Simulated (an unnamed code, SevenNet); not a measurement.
## How well does each level of theory give the elastic constant C44 of rhombohedral A7 Bi?

Reference value: 13.5 GPa (measured, 4 K, no zero-point or thermal correction; as tabulated in Arnaud et al. (2016), arXiv:1602.08959).

Task: Which of these levels comes closest to the reference?
(A) LDA (unnamed code)
(B) PBE (unnamed code)
(C) PBEsol (unnamed code)
(D) SevenNet-0 (SevenNet)

Result: A, LDA (unnamed code)

```tsv
level (code)	value (GPa)	cell (Å³/atom)	difference (%)
SevenNet-0 (SevenNet)	22.2	35.92	+64
LDA (unnamed code)	12.2	33.50	-9.6
PBE (unnamed code)	7.7	36.92	-43
PBEsol (unnamed code)	11.1	34.43	-17.8
```

The best agreement in this table is that of LDA (-9.6 %). SevenNet-0 (+64 %) misses by most. Within 20 %: LDA, PBEsol. All four levels keep the A7 structure, so PBE's large miss (-43 %) isn't due to another phase.

The measured value isn't corrected to a static lattice, so vibrations enter the comparison.  Density-functional levels without +SOC have no spin–orbit coupling. LDA, PBE, PBEsol: the cell comes from a level without a dispersion term, which matters for the spacing of layers, chains or molecules. Each level is taken at its own relaxed cell. The unnamed code's density-functional and Hartree–Fock values are scalar-relativistic unless marked +SOC, with PAW data made under PBE.

Machine-learned potentials (SevenNet-0) are trained on DFT data, which may include these solids.

Differences are worked out from the printed values.
